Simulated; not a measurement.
**Data sheet: LiTaO$_{3}$ (DFT)**

LiTaO$_{3}$:
```yaml
crystal:
  lattice:
    - [2.56981, 1.48368, 4.59082]
    - [-2.56981, 1.48368, 4.59082]
    - [0.00000, -2.96736, 4.59082]
  atoms:
    - { symbol: Li, position: [0.71708, 0.71708, 0.71708] }
    - { symbol: Li, position: [0.21708, 0.21708, 0.21708] }
    - { symbol: Ta, position: [0.00021, 0.00021, 0.00021] }
    - { symbol: Ta, position: [0.50021, 0.50021, 0.50021] }
    - { symbol: O, position: [0.63488, 0.88231, 0.27442] }
    - { symbol: O, position: [0.88231, 0.27442, 0.63488] }
    - { symbol: O, position: [0.27442, 0.63488, 0.88231] }
    - { symbol: O, position: [0.13488, 0.77442, 0.38231] }
    - { symbol: O, position: [0.38231, 0.13488, 0.77442] }
    - { symbol: O, position: [0.77442, 0.38231, 0.13488] }
```

Space group R3c (No. 161); conventional cell a = 5.140 Å, b = 5.140 Å, c = 13.772 Å, α = 90.00°, β = 90.00°, γ = 120.00°.

Method: plane-wave PAW PBEsol. Structure relaxed to zero pressure with the same functional. Other levels are named where they apply.

### Cell and energy

```json
{
  "volume_per_atom": "10.50 Å³",
  "density": "7.46 g/cm³",
  "Formation energy from the elements (no fitted shifts)": "-2.72 eV/atom"
}
```

### Electronic structure

```json
{
 "band_gap": "3.79 eV (smallest direct gap 3.82 eV)",
 "valence_band_maximum": "off the standard path, at k = (0.135, 0.167, 0.177) in fractions of the reciprocal vectors",
 "conduction_band_minimum": "at Γ",
 "Electron effective mass, band 1 of 2 at the edge": "2.4 along x, 0.58 along z (mₑ)",
 "Electron effective mass, band 2 of 2 at the edge": "1.1 along x, 0.58 along z (mₑ)",
 "HSE06 gap on the PBEsol cell": "5.37 eV",
 "Gap with spin–orbit coupling": "3.67 eV"
}
```

### Mechanics

```json
{
 "Bulk modulus (Birch–Murnaghan fit)": "121 GPa",
 "Pressure derivative B′": "5.3",
 "Elastic constants (relaxed ions, GPa)": "C11 = 231, C12 = 51.1, C13 = 82.4, C14 = -9.2, C33 = 271, C44 = 92.4",
 "mechanical_stability": "stable (all eigenvalues of C positive)",
 "hill_bulk_and_shear_moduli": "128 and 88.7 GPa",
 "Young's modulus": "216 GPa",
 "Poisson's ratio": "0.22",
 "debye_temperature_from_the_elastic_constants": "519 K",
 "Piezoelectric stress constants (proper, relaxed ions, C/m²)": "e15 = e24 = -2.79, e16 = e21 = 2.07, e22 = -2.07, e31 = e32 = 0.12, e33 = -1.57"
}
```

### Dielectric response

```json
{
 "Electronic dielectric constant ε∞ (DFPT)": "5.06 (xx = yy), 5.17 (zz)",
 "Born charges (a third of the trace)": "Li +1.12, Ta +7.29, O -2.80 e",
 "Largest static χ(2) component": "35 pm/V"
}
```

Measured values beside these (the calculation is for a static lattice, so differences also hold thermal and zero-point effects unless the basis says static lattice):

```tsv
quantity	measured	PBEsol	basis and source
gap (eV)	3.93	3.79 (3.67 with spin–orbit coupling); HSE06 5.37	experimental column, as cited; temperature not stated; as given in arXiv:1204.4024
ΔH_f (eV/atom)	-2.94	-2.72	room temperature; 298 K; as given in Amanda Wang, Ryan Kingsbury, Matthew McDermott et al., Scientific Reports (2021), doi:10.1038/s41598-021-94550-5
```

Symmetry was held in the PBEsol relaxation. The run is not spin-polarised. Signs of piezoelectric constants follow the polarity of the cell as given. The references are the lowest solids computed at this level, not always the standard phases (solids in place of the gases). Spin–orbit coupling is left out wherever it is not named.

Potentials: the later of the program's two PAW sets.
